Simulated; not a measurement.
# AlS (doublet): one geometry, many settings at distance Al1–S2 = 2.471 Å, part 2 of 2

Gaussian basis; the settings change from run to run.

### Step 8. BCCD on ROHF/6-31G

in.yaml reads:

```yaml
crystal:
  periodic: [false, false, false]
  atoms:
    - {symbol: Al, position_ang: [0.000000, 0.000000, 0.000000]}
    - {symbol: S, position_ang: [0.000000, 0.000000, 2.471000]}
basis:
  gaussian: {orbitals: 6-31G}
magnetization: {spin_polarized: false, initial_magnetization: 1}
correlation: {method: bccd, electrons: outside_noble_gas}
```

Run with:

```sh
dft run in.yaml --threads 1 --pin off --events-out ev --progress --plain --max-ram 2393MiB
```

What it wrote:

```text
Functional definition: HF
  name "HF"
  cite "Fock, Z. Phys. 61, 126 (1930) doi:10.1007/BF01340294"
  parent pbe
  exchange = exact_x
  correlation = 0
278 factors; integrals over basis functions are off by at most 1.1e-4 eV
mean field evaluation 1: about -17395.1158 eV, gradient 1.9e1 eV
mean field evaluation 2: about -17395.1177 eV, gradient 1.9e1 eV
mean field evaluation 4: about -17397.9646 eV, gradient 2.2e0 eV
mean field evaluation 8: about -17398.0945 eV, gradient 2.2e-1 eV
mean field evaluation 16: about -17398.1445 eV, gradient 4.9e-1 eV
mean field evaluation 32: about -17398.0268 eV, gradient 1.0e0 eV
mean field evaluation 64: about -17398.7360 eV, gradient 3.2e-3 eV
mean field evaluation 96: about -17398.0963 eV, gradient 1.8e-6 eV
mean field evaluation 128: about -17398.0963 eV, gradient 1.3e-5 eV
mean field evaluation 160: about -17398.0228 eV, gradient 9.1e-1 eV
mean field evaluation 192: about -17394.6886 eV, gradient 1.8e0 eV
mean field evaluation 224: about -17393.8642 eV, gradient 5.4e-1 eV
mean field evaluation 256: about -17393.5353 eV, gradient 5.5e-1 eV
mean field evaluation 288: about -17393.4282 eV, gradient 8.5e-4 eV
mean field evaluation 320: about -17394.7445 eV, gradient 1.9e-2 eV
mean field -17398.73600755 eV, -639.3917549906 hartree, gradient 1.0e-6 eV, S^2 0.750000; 10 other end points of the search recorded, 0 dependent functions left out
mean field evaluation 352: about -17398.7534 eV, gradient 1.6e-4 eV
mean field evaluation 384: about -17398.1148 eV, gradient 2.3e0 eV
mean field evaluation 416: about -17398.2730 eV, gradient 3.5e-2 eV
mean field evaluation 448: about -17398.7534 eV, gradient 1.7e-1 eV
determinant -17398.73600755 eV, -639.3917549906 hartree, with singles and doubles -17400.89668135 eV, -639.4711582884 hartree
determinant -17398.09633598 eV, -639.3682474939 hartree, with singles and doubles -17400.72271543 eV, -639.4647651586 hartree
determinant -17398.73600755 eV, -639.3917549906 hartree, with singles and doubles -17400.89682531 eV, -639.4711635785 hartree
determinant -17398.09633598 eV, -639.3682474939 hartree, with singles and doubles -17400.72643474 eV, -639.4649018406 hartree
10 core orbitals not correlated: weight in the atoms' cores, before any rotation towards them, 1.000 or more for the frozen orbitals, at most 0.000 for the correlated occupied ones
reference -17398.73600755 eV, -639.3917549906 hartree; 5, 4 occupied and 11, 12 virtual orbitals, 278 factors
second order -1.60425182 eV of doubles, -0.00685486 eV of singles
cycle   1  -2.15179298 eV  change    9.0e-3 eV  update   1.1e-2
cycle   2  -2.14841459 eV  change    3.4e-3 eV  update   2.0e-3
cycle   3  -2.14815636 eV  change    2.6e-4 eV  update   1.1e-3
cycle   4  -2.14795159 eV  change    2.0e-4 eV  update   4.0e-4
cycle   5  -2.14812550 eV  change   -1.7e-4 eV  update   2.2e-4
cycle   6  -2.14810050 eV  change    2.5e-5 eV  update   9.1e-5
cycle   7  -2.14807261 eV  change    2.8e-5 eV  update   3.5e-5
cycle   8  -2.14805848 eV  change    1.4e-5 eV  update   1.5e-5
cycle   9  -2.14805311 eV  change    5.4e-6 eV  update   7.1e-6
Total energy: -17400.88406066 eV, -639.4706944863 hartree
```

It took 1.4 s on 1 thread of INTEL XEON PLATINUM 8581C at 2.10GHz, shared host.

From the report: correlation -2.1481 eV; largest double amplitude 0.07.

### Step 9. MP2 on UHF/6-31++G**

in.yaml reads:

```yaml
crystal:
  periodic: [false, false, false]
  atoms:
    - {symbol: Al, position_ang: [0.000000, 0.000000, 0.000000]}
    - {symbol: S, position_ang: [0.000000, 0.000000, 2.471000]}
basis:
  gaussian: {orbitals: "6-31++G**"}
magnetization: {spin_polarized: true, initial_magnetization: 1}
hamiltonian: {pseudopotentials: {relativity: none}}
correlation: {method: mp2, electrons: all}
scf: {lower_state_search: full}
```

Launched as before.

What it wrote:

```text
Functional definition: HF
  name "HF"
  cite "Fock, Z. Phys. 61, 126 (1930) doi:10.1007/BF01340294"
  parent pbe
  exchange = exact_x
  correlation = 0
373 factors; integrals over basis functions are off by at most 5.6e-4 eV
mean field evaluation 1: about -17395.8548 eV, gradient 1.6e1 eV
mean field evaluation 2: about -17395.8654 eV, gradient 1.6e1 eV
mean field evaluation 4: about -17398.6216 eV, gradient 2.2e0 eV
mean field evaluation 8: about -17398.7806 eV, gradient 3.3e-1 eV
mean field evaluation 16: about -17398.7862 eV, gradient 1.9e-6 eV
mean field evaluation 32: about -17399.3863 eV, gradient 3.3e-2 eV
mean field evaluation 64: about -17397.6370 eV, gradient 1.0e1 eV
mean field evaluation 96: about -17399.3869 eV, gradient 1.9e-6 eV
mean field evaluation 128: about -17399.3771 eV, gradient 6.3e-1 eV
mean field evaluation 160: about -17397.3708 eV, gradient 6.4e-1 eV
mean field evaluation 192: about -17397.0498 eV, gradient 1.1e1 eV
mean field evaluation 224: about -17399.2106 eV, gradient 1.2e0 eV
mean field evaluation 256: about -17398.7862 eV, gradient 1.7e-4 eV
mean field evaluation 288: about -17396.3330 eV, gradient 1.2e0 eV
mean field evaluation 320: about -17398.7862 eV, gradient 5.2e-3 eV
mean field evaluation 352: about -17391.7851 eV, gradient 1.4e1 eV
mean field evaluation 384: about -17393.9646 eV, gradient 1.4e-2 eV
mean field -17399.38689905 eV, -639.4156748119 hartree, gradient 7.8e-8 eV, S^2 0.758747; 25 other end points of the search recorded, 0 dependent functions left out
reference -17399.38689905 eV, -639.4156748119 hartree; 15, 14 occupied and 31, 32 virtual orbitals, 373 factors
second order -4.30881073 eV of doubles, -0.00000000 eV of singles
Total energy: -17403.69570977 eV, -639.5740206855 hartree
```

It took 2.6 s on 1 thread of INTEL XEON PLATINUM 8581C at 2.10GHz, shared host.

From the report: ⟨S²⟩ of the determinant 0.759 (pure doublet: 0.75).

### Step 10. CASCI(7,7)/6-31G

in.yaml reads:

```yaml
crystal:
  periodic: [false, false, false]
  atoms:
    - {symbol: Al, position_ang: [0.000000, 0.000000, 0.000000]}
    - {symbol: S, position_ang: [0.000000, 0.000000, 2.471000]}
basis:
  gaussian: {orbitals: 6-31G}
magnetization: {spin_polarized: false, initial_magnetization: 1}
correlation: {active_space: {window: {electrons: 7, orbitals: 7}, fixed_orbitals: true}}
accuracy: high
scf: {lower_state_search: light}
output: {forces: true}
```

Same command.

What it wrote:

```text
Functional definition: HF
  name "HF"
  cite "Fock, Z. Phys. 61, 126 (1930) doi:10.1007/BF01340294"
  parent pbe
  exchange = exact_x
  correlation = 0
514 factors; integrals over basis functions are off by at most 3.2e-9 eV
mean field evaluation 1: about -17395.1164 eV, gradient 1.9e1 eV
mean field evaluation 2: about -17395.1188 eV, gradient 1.9e1 eV
mean field evaluation 4: about -17397.9650 eV, gradient 2.2e0 eV
mean field evaluation 8: about -17398.0945 eV, gradient 2.2e-1 eV
mean field evaluation 16: about -17398.0964 eV, gradient 2.2e-8 eV
mean field evaluation 32: about -17398.7360 eV, gradient 2.3e-8 eV
mean field evaluation 64: about -17396.1968 eV, gradient 6.1e0 eV
mean field evaluation 96: about -17398.7360 eV, gradient 3.8e-8 eV
mean field evaluation 128: about -17398.0902 eV, gradient 4.0e-1 eV
mean field -17398.73604978 eV, -639.3917565427 hartree, gradient 2.0e-8 eV, S^2 0.750000; 9 other end points of the search recorded, 0 dependent functions left out
reference -17398.73604978 eV, -639.3917565427 hartree; 15, 14 occupied and 11, 12 virtual orbitals, 514 factors
state -17399.23488206 eV, -639.4100882906 hartree
the calculation of the forces begins
Total energy: -17399.23488206 eV, -639.4100882906 hartree
Atom 0 at     0.000000     0.000000     0.000000 Å, force     0.000000    -0.000000     0.225652 eV/Å
Atom 1 at     0.000000     0.000000     2.471000 Å, force    -0.000000     0.000000    -0.225652 eV/Å
Dipole moment:    -0.000000     0.000000    -0.728079 e Å
```

It took 1 s on 1 thread of INTEL XEON PLATINUM 8581C at 2.10GHz, shared host.

From the report: 304 determinants; active occupations 1.99, 1.99, 1.94, 1.00, 0.03, 0.03, 0.02.

### Step 11. All runs side by side

Where basis and cores are those of an earlier FCI/6-31G run (-17400.9648 eV), and the state is the same kind, the miss against it is given.

```tsv
level	correlated	functions	energy (eV)	from FCI (meV)	time
HF/def2-mTZVP		44	-17400.2655		0.51 s
NEVPT2(5,5)/6-31G (mean of several states, relativity set)	outside noble gas	26	-17436.6643		1.2 s
CCSDT on UHF/STO-3G	all	18	-17202.2519		3.2 s
CCSDT(Q)/B on UHF/6-31G	outside noble gas	26	-17400.9641	0.7	6.5 s
NEVPT2(9,7)/6-31G	all	26	-17400.6477		2 s
CCSDTQ on ROHF/STO-3G	valence	18	-17202.0749		9 s
BCCD on ROHF/6-31G	outside noble gas	26	-17400.8841	80.8	1.4 s
MP2 on UHF/6-31++G**	all	46	-17403.6957		2.6 s
CASCI(7,7)/6-31G		26	-17399.2349	1729.9	1 s
```

### Step 12. Summary of results

The summary covers parts 1 to 2.

| quantity | value |
| --- | --- |
| runs | 9 |
| quickest | HF/def2-mTZVP, 0.51 s |
| slowest | CCSDTQ on ROHF/STO-3G, 9 s |

**Reading.** Total energies in different bases, with other cores or another treatment of relativity can't be set against each other. CCSDTQ on ROHF/STO-3G took 18 times as long as HF/def2-mTZVP; the jobs differ in more than the method. Among the correlated runs with a miss given, it spans +1 to +81 meV. Hartree-Fock, CASSCF and CASCI lack dynamic correlation by design.

Hardware for the timed runs behind this: one thread of Intel Xeon Platinum 8581C. The machines were shared with other jobs. The program was a development build.
